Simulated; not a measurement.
Rock-salt MgSe was calculated with PBEsol (PAW).

Total energies, extrapolated to zero smearing (they compare only within this program, potentials and cutoff):

```
system                   energy (eV/atom)
-----------------------  ----------------
rock-salt MgSe, relaxed        -3669.3925
hcp Mg                         -1912.0521
trigonal Se                    -5424.2077
```

Q: Work out the formation enthalpy per atom.

A: ΔH_f ≈ ΔE = -3669.3925 − [1 × (-1912.0521) + 1 × (-5424.2077)]/2 = -1.263 eV/atom (0 K, no vibrations). The reference value is -1.52 eV/atom (measured, 298 K, no zero-point or thermal correction; as tabulated in Zhang et al. (2018), doi:10.1038/s41524-018-0065-z), a difference of +0.257 eV/atom.

The PAW data were made under PBE.
